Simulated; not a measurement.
fcc Rh, work function of the (110) face

Reference value: 4.86 ± 0.2 eV (measured, temperature not stated, sources range from 4.80 to 4.86; as tabulated in Patra et al. (2017), arXiv:1702.08515).

Problem. What do LDA, PBE, PBEsol give, and how far is each from the reference?

Solution. 
| level (code) | value (eV) | difference (eV) |
|---|---|---|
| LDA | 4.96 | +0.100 |
| PBE | 4.57 | -0.29 |
| PBEsol | 4.68 | -0.18 |

With a margin of 0.21 eV (twice that across the reference) picked here for doubts on the reference and the settings, and for temperature and zero-point motion, these levels can't be ranked.

Computed faces are unreconstructed. Each level is taken at its own relaxed cell. The program's density-functional and Hartree–Fock values are scalar-relativistic unless marked +SOC, with PAW data made under PBE.

Differences are worked out from the printed values.

The program is a code for electronic structure.
